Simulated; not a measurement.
# Al2H (doublet): correlated methods under varied settings at angle Al2–Al1–H3 = 156.5°, part 2 of 2

Gaussian basis; the settings change from run to run. The steps go on from the part before.

### Step 7. MP2 on UHF/def2-SVPD

in.yaml reads:

```yaml
crystal:
  periodic: [false, false, false]
  atoms:
    - {symbol: Al, position_ang: [-0.291626, 0.000000, 0.345181]}
    - {symbol: Al, position_ang: [0.253510, 0.000000, -2.275663]}
    - {symbol: H, position_ang: [0.038116, 0.000000, 1.930481]}
basis:
  gaussian: {orbitals: def2-SVPD}
magnetization: {spin_polarized: true, initial_magnetization: 1}
correlation: {method: mp2, electrons: outside_noble_gas}
scf: {lower_state_search: off}
```

Run with:

```sh
dft run in.yaml --threads 1 --pin off --events-out ev --progress --plain --max-ram 2393MiB
```

Output:

```text
Functional definition: HF
  name "HF"
  cite "Fock, Z. Phys. 61, 126 (1930) doi:10.1007/BF01340294"
  parent pbe
  exchange = exact_x
  correlation = 0
these checks for a lower state are left out or cut short: stability, starts, cluster_reference, orbital_swaps, neighbouring_geometries, increment
503 factors; integrals over basis functions are off by at most 1.0e-3 eV
mean field evaluation 1: about -13174.5922 eV, gradient 5.6e0 eV
mean field evaluation 2: about -13174.5962 eV, gradient 5.6e0 eV
mean field evaluation 4: about -13175.2451 eV, gradient 7.3e-1 eV
mean field evaluation 8: about -13175.2715 eV, gradient 2.0e-1 eV
mean field evaluation 16: about -13175.3555 eV, gradient 6.6e-2 eV
mean field -13175.35619048 eV, -484.1854094230 hartree, gradient 1.7e-6 eV, S^2 1.185554; 0 other end points of the search recorded, 0 dependent functions left out
10 core orbitals not correlated: weight in the atoms' cores, before any rotation towards them, 1.000 or more for the frozen orbitals, at most 0.000 for the correlated occupied ones
reference -13175.35619048 eV, -484.1854094230 hartree; 4, 3 occupied and 42, 43 virtual orbitals, 503 factors
second order -2.40278373 eV of doubles, -0.00000000 eV of singles
Total energy: -13177.75897421 eV, -484.2737100965 hartree
Checks for a lower state left out: stability, starts, cluster_reference, orbital_swaps, neighbouring_geometries, increment
```

Wall time 0.36 s (1 thread of Arm Neoverse V1, shared host).

From the report: ⟨S²⟩ of the determinant 1.186 (pure doublet: 0.75).

### Step 8. CCSD(T) on UHF/cc-pVDZ

in.yaml: that of step 7 with these lines changed.

```diff
@@ -7,5 +7,5 @@
 basis:
-  gaussian: {orbitals: def2-SVPD}
+  gaussian: {orbitals: cc-pVDZ, point_charges: [{charge: -0.50, position_ang: [4.652, 0.035, 0.023]}]}
 magnetization: {spin_polarized: true, initial_magnetization: 1}
-correlation: {method: mp2, electrons: outside_noble_gas}
-scf: {lower_state_search: off}
+correlation: {method: ccsd_t, electrons: outside_noble_gas}
+output: {forces: true}
```

The command is unchanged.

Output:

```text
Functional definition: HF
  name "HF"
  cite "Fock, Z. Phys. 61, 126 (1930) doi:10.1007/BF01340294"
  parent pbe
  exchange = exact_x
  correlation = 0
406 factors; integrals over basis functions are off by at most 9.6e-4 eV
mean field evaluation 1: about -13179.1093 eV, gradient 5.6e0 eV
mean field evaluation 2: about -13179.1105 eV, gradient 5.6e0 eV
mean field evaluation 4: about -13179.7379 eV, gradient 6.8e-1 eV
mean field evaluation 8: about -13179.7603 eV, gradient 1.8e-1 eV
mean field evaluation 16: about -13179.8371 eV, gradient 5.3e-1 eV
mean field evaluation 32: about -13179.7516 eV, gradient 2.7e-1 eV
mean field evaluation 64: about -13179.8538 eV, gradient 1.7e-5 eV
mean field evaluation 96: about -13179.8545 eV, gradient 1.1e-1 eV
mean field evaluation 128: about -13179.7919 eV, gradient 3.9e-1 eV
mean field evaluation 160: about -13179.7952 eV, gradient 1.4e-1 eV
mean field evaluation 192: about -13179.8230 eV, gradient 2.9e-4 eV
mean field evaluation 224: about -13177.8138 eV, gradient 2.5e0 eV
mean field evaluation 256: about -13177.4038 eV, gradient 5.0e0 eV
mean field evaluation 288: about -13179.8524 eV, gradient 2.6e-2 eV
mean field evaluation 320: about -13178.7143 eV, gradient 1.8e-3 eV
mean field evaluation 352: about -13178.6621 eV, gradient 1.5e-1 eV
mean field evaluation 384: about -13178.7143 eV, gradient 7.3e-4 eV
mean field evaluation 416: about -13177.7219 eV, gradient 3.4e0 eV
mean field evaluation 448: about -13178.1910 eV, gradient 1.3e-2 eV
mean field evaluation 480: about -13177.8928 eV, gradient 1.3e0 eV
mean field evaluation 512: about -13177.8786 eV, gradient 2.2e0 eV
mean field evaluation 544: about -13177.3930 eV, gradient 1.0e0 eV
mean field evaluation 576: about -13179.8230 eV, gradient 7.2e-3 eV
mean field evaluation 608: about -13179.8230 eV, gradient 2.2e-2 eV
mean field -13179.85504833 eV, -484.3507393996 hartree, gradient 2.6e-6 eV, S^2 1.142100; 21 other end points of the search recorded, 0 dependent functions left out
determinant -13179.85504833 eV, -484.3507393996 hartree, with singles and doubles -13183.20454893 eV, -484.4738312763 hartree
determinant -13179.85375349 eV, -484.3506918149 hartree, with singles and doubles -13183.20287367 eV, -484.4737697114 hartree
determinant -13179.82298776 eV, -484.3495611954 hartree, with singles and doubles -13183.21070664 eV, -484.4740575679 hartree
determinant -13179.76819765 eV, -484.3475476960 hartree, with singles and doubles -13183.25282030 eV, -484.4756052165 hartree
determinant -13179.75990548 eV, -484.3472429643 hartree, with singles and doubles -13183.27317255 eV, -484.4763531475 hartree
determinant -13178.71428142 eV, -484.3088169887 hartree, with singles and doubles -13181.85012177 eV, -484.4240569962 hartree
determinant -13178.41461575 eV, -484.2978044787 hartree, with singles and doubles -13181.81809702 eV, -484.4228801083 hartree
determinant -13178.34228153 eV, -484.2951462450 hartree, with singles and doubles -13181.66769122 eV, -484.4173527971 hartree
determinant -13178.19507818 eV, -484.2897366216 hartree, with singles and doubles -13181.28227266 eV, -484.4031889262 hartree
determinant -13177.23256346 eV, -484.2543648580 hartree, with singles and doubles -13180.41960793 eV, -484.3714865822 hartree
determinant -13179.85504833 eV, -484.3507393996 hartree, with singles and doubles -13183.23958483 eV, -484.4751188219 hartree
determinant -13179.85375349 eV, -484.3506918149 hartree, with singles and doubles -13183.23837936 eV, -484.4750745215 hartree
determinant -13179.82298776 eV, -484.3495611954 hartree, with singles and doubles -13183.21200473 eV, -484.4741052719 hartree
determinant -13179.76819765 eV, -484.3475476960 hartree, with singles and doubles -13183.26884547 eV, -484.4761941303 hartree
determinant -13179.75990548 eV, -484.3472429643 hartree, with singles and doubles -13183.27525321 eV, -484.4764296106 hartree
10 core orbitals not correlated: weight in the atoms' cores, before any rotation towards them, 1.000 or more for the frozen orbitals, at most 0.000 for the correlated occupied ones
reference -13179.75990548 eV, -484.3472429643 hartree; 4, 3 occupied and 27, 28 virtual orbitals, 406 factors
second order -2.56695236 eV of doubles, -0.00000000 eV of singles
cycle   1  -3.51534906 eV  change   -1.3e-6 eV  update   6.3e-6
cycle   2  -3.51535045 eV  change   -1.4e-6 eV  update   5.4e-6
cycle   3  -3.51534927 eV  change    1.2e-6 eV  update   3.4e-6
cycle   4  -3.51534670 eV  change    2.6e-6 eV  update   1.8e-6
cycle   5  -3.51534616 eV  change    5.4e-7 eV  update   9.3e-7
cycle   6  -3.51534608 eV  change    7.2e-8 eV  update   5.4e-7
perturbative correction -0.13492923 eV, -0.0049585579 hartree
the calculation of the forces begins
Total energy: -13183.41018080 eV, -484.4813881080 hartree
Atom 0 at    -0.291626     0.000000     0.345181 Å, force     0.122546     0.000991     0.052849 eV/Å
Atom 1 at     0.253510     0.000000    -2.275663 Å, force     0.012303    -0.000028    -0.088328 eV/Å
Atom 2 at     0.038116     0.000000     1.930481 Å, force    -0.067835    -0.000527     0.053195 eV/Å
Dipole moment:     0.056787     0.000274     0.022684 e Å
```

It took 11 s on 1 thread of Arm Neoverse V1, shared host.

From the report: ⟨S²⟩ of the determinant 0.817 (pure doublet: 0.75); correlation -3.6503 eV; T1 0.045; largest double amplitude 0.08.

### Step 9. HF/cc-pVDZ

in.yaml reads:

```yaml
crystal:
  periodic: [false, false, false]
  atoms:
    - {symbol: Al, position_ang: [-0.291626, 0.000000, 0.345181]}
    - {symbol: Al, position_ang: [0.253510, 0.000000, -2.275663]}
    - {symbol: H, position_ang: [0.038116, 0.000000, 1.930481]}
basis:
  gaussian: {orbitals: cc-pVDZ}
magnetization: {spin_polarized: true, initial_magnetization: 1}
hamiltonian: {xc: hf}
output: {forces: true, orbitals: {seedname: orbitals}}
```

Same command.

Output:

```text
Functional definition: HF
  name "HF"
  cite "Fock, Z. Phys. 61, 126 (1930) doi:10.1007/BF01340294"
  parent pbe
  exchange = exact_x
  correlation = 0
406 factors; integrals over basis functions are off by at most 9.6e-4 eV
mean field evaluation 1: about -13179.0125 eV, gradient 5.6e0 eV
mean field evaluation 2: about -13179.0138 eV, gradient 5.6e0 eV
mean field evaluation 4: about -13179.6315 eV, gradient 6.6e-1 eV
mean field evaluation 8: about -13179.6531 eV, gradient 1.7e-1 eV
mean field evaluation 16: about -13179.7322 eV, gradient 3.2e-3 eV
mean field evaluation 32: about -13179.8068 eV, gradient 1.9e-5 eV
mean field evaluation 64: about -13179.6827 eV, gradient 4.1e-1 eV
mean field evaluation 96: about -13179.7424 eV, gradient 6.6e-2 eV
mean field evaluation 128: about -13179.8051 eV, gradient 8.6e-2 eV
mean field evaluation 160: about -13179.7200 eV, gradient 8.2e-1 eV
mean field evaluation 192: about -13179.6806 eV, gradient 7.4e-2 eV
mean field evaluation 224: about -13179.7947 eV, gradient 6.8e-3 eV
mean field -13179.80683360 eV, -484.3489675409 hartree, gradient 1.1e-7 eV, S^2 1.104565; 6 other end points of the search recorded, 0 dependent functions left out
the calculation of the forces begins
reference -13179.80683360 eV, -484.3489675409 hartree; 14, 13 occupied and 27, 28 virtual orbitals, 406 factors
Total energy: -13179.80683360 eV, -484.3489675409 hartree
Atom 0 at    -0.291626     0.000000     0.345181 Å, force    -0.180943     0.000000     0.165698 eV/Å
Atom 1 at     0.253510     0.000000    -2.275663 Å, force     0.079626    -0.000000     0.030494 eV/Å
Atom 2 at     0.038116     0.000000     1.930481 Å, force     0.101317    -0.000000    -0.196192 eV/Å
Dipole moment:     0.052484    -0.011408    -0.033063 e Å
```

Wall time 1.6 s (1 thread of Arm Neoverse V1, shared host).

From the report: ⟨S²⟩ of the determinant 1.105 (pure doublet: 0.75).

### Step 10. HF/def2-mTZVP

in.yaml reads:

```yaml
crystal:
  periodic: [false, false, false]
  atoms:
    - {symbol: Al, position_ang: [-0.291626, 0.000000, 0.345181]}
    - {symbol: Al, position_ang: [0.253510, 0.000000, -2.275663]}
    - {symbol: H, position_ang: [0.038116, 0.000000, 1.930481]}
basis:
  gaussian: {orbitals: def2-mTZVP}
magnetization: {spin_polarized: false, initial_magnetization: 1}
hamiltonian: {xc: hf}
output: {orbitals: {seedname: orbitals}}
```

The command is unchanged.

Output:

```text
Functional definition: HF
  name "HF"
  cite "Fock, Z. Phys. 61, 126 (1930) doi:10.1007/BF01340294"
  parent pbe
  exchange = exact_x
  correlation = 0
421 factors; integrals over basis functions are off by at most 6.1e-4 eV
mean field evaluation 1: about -13178.8197 eV, gradient 7.4e0 eV
mean field evaluation 2: about -13178.8998 eV, gradient 7.6e0 eV
mean field evaluation 4: about -13179.4437 eV, gradient 1.1e0 eV
mean field evaluation 8: about -13179.4646 eV, gradient 2.4e-1 eV
mean field evaluation 16: about -13179.4743 eV, gradient 1.3e-1 eV
mean field evaluation 32: about -13179.5221 eV, gradient 1.9e-5 eV
mean field evaluation 64: about -13179.4701 eV, gradient 2.7e-2 eV
mean field evaluation 96: about -13179.5146 eV, gradient 2.1e-1 eV
mean field evaluation 128: about -13179.2718 eV, gradient 2.8e0 eV
mean field evaluation 160: about -13152.1156 eV, gradient 2.2e1 eV
mean field -13179.52208822 eV, -484.3385033412 hartree, gradient 4.2e-6 eV, S^2 0.750000; 3 other end points of the search recorded, 0 dependent functions left out
reference -13179.52208822 eV, -484.3385033412 hartree; 14, 13 occupied and 33, 34 virtual orbitals, 421 factors
Total energy: -13179.52208822 eV, -484.3385033412 hartree
```

Run time: 0.78 s. Hardware: 1 thread of Arm Neoverse V1, shared host.

### Step 11. All runs side by side

Where basis and cores are those of an earlier UCCSDT(Q)/cc-pVDZ run (-13183.3726 eV), and the state is the same kind, the miss against it is given.

```tsv
level	correlated	functions	energy (eV)	from UCCSDT(Q) (meV)	time
CCSD on ROHF/cc-pVDZ	outside noble gas	41	-13183.1952	177.4	8.5 s
NEVPT2(1,4)/cc-pVDZ (mean of several states)	all	41	-13181.7002		1.7 s
CCSD on UHF/6-31G	outside noble gas	28	-13180.5272		4.4 s
BCCD/aug-cc-pVDZ (on B3LYP orbitals)	outside noble gas	63	-13183.2418		23 s
MP2 on ROHF/cc-pVDZ	valence	41	-13182.2758	1096.7	1.6 s
MP2 on UHF/def2-SVPD	outside noble gas	56	-13177.7590		0.36 s
CCSD(T) on UHF/cc-pVDZ (beside a point charge)	outside noble gas	41	-13183.4102		11 s
HF/cc-pVDZ		41	-13179.8068	3565.7	1.6 s
HF/def2-mTZVP		47	-13179.5221		0.78 s
```

### Step 12. Results

The summary covers parts 1 to 2.

| quantity | value |
| --- | --- |
| runs | 9 |
| quickest | MP2 on UHF/def2-SVPD, 0.36 s |
| slowest | BCCD/aug-cc-pVDZ (on B3LYP orbitals), 23 s |

**Reading.** Total energies in different bases, with other cores or another treatment of relativity can't be set against each other. BCCD/aug-cc-pVDZ (on B3LYP orbitals) took 64 times as long as MP2 on UHF/def2-SVPD; the jobs differ in more than the method. Among the correlated runs with a miss given, it spans +177 to +1097 meV. Hartree-Fock, CASSCF and CASCI lack dynamic correlation by design.
